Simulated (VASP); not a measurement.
**Bulk modulus of fcc metals: measurement against LDA**

Computed values from VASP (plane waves, PAW); cells keep the symmetry of their structure type. Static lattice, from a third-order Birch-Murnaghan fit over five volumes at each level.

Here x stands for LDA B0 and y for measured B0.

```
solid  LDA B0 (GPa)  measured B0 (GPa)  cut-off (eV)  basis of the measured value
-----  ------------  -----------------  ------------  ---------------------------
Al             86.0                  ?           520    0 K, zero-point corrected
Ag            137.5              110.0           520    0 K, zero-point corrected
Cu            182.9              144.3           520    0 K, zero-point corrected
Pd            226.7              195.4           520    0 K, zero-point corrected
Pt            307.3              289.0           520    0 K, zero-point corrected
Rh            316.0              271.0           520    0 K, zero-point corrected
Ir            403.1              365.0           520    0 K, zero-point corrected
```

Q: Fit y against x with a straight line, and predict the withheld value at x = 86.0.

A: With u = x - 262, the rows have u = -124.50, -79.10, -35.30, 45.30, 54.00, 141.10. Means: u 0.25000, y 229.12. About the means, the sum of products is 46877 and the sum of squares of u is 47880; the slope is their ratio. Least squares gives y = 228.87 + 0.97905·u. Residuals (row less fit): 3.02, -7.13, 1.09, 15.78, -10.74, -2.01; standard error 10.36 (degrees of freedom: 4). The slope is 0.979 with a standard error of 0.047. Before the fit, LDA less measured has mean 33.13, mean absolute 33.13 and median absolute 34.70 GPa over these 6 rows. At the withheld row, u = -176.00, so y = 228.87 + 0.97905 × (-176.00) = 56.56 GPa. The measured value is 80.8 GPa, 24.24 GPa above the prediction (8.5 % of the range of y in the table). The row lies outside the fitted rows, so this is an extrapolation. From the scatter of the fitted rows alone, a prediction at this place has a standard error of 13.96 GPa, so the miss is 1.7 times that.

Plain LDA misses this row by 5.2 GPa. The rows are a random draw of 7 from the 7 solids that have both values on this basis (zero-point corrected by the source), of 8 computed in this series. Not drawn: V to Ni and open 4f shells, rows kept for tests, unfit runs, cells that left their space group, values derived or compiled from fits, values whose temperature is given only as extrapolated, encyclopaedia, home-page and unnamed sources, sources from 2025 on. Measured values as quoted by these papers, many of them computational: Al H. Levämäki et al., Physical Review B (2014), arXiv:1402.3671; Ag H. Levämäki et al., Physical Review B (2014), arXiv:1402.3671; Cu Daniel Mejia-Rodriguez et al., Physical Review B (2018), arXiv:1807.09216; Pd Vázquez-Parga, Fernández-Martínez, Viñes, J. Chem. Theory Comput. (2023), doi:10.1021/acs.jctc.3c00612, Supporting …; Pt H. Levämäki et al., Physical Review B (2014), arXiv:1402.3671; Rh H. Levämäki et al., Physical Review B (2014), arXiv:1402.3671; Ir H. Levämäki et al., Physical Review B (2014), arXiv:1402.3671.
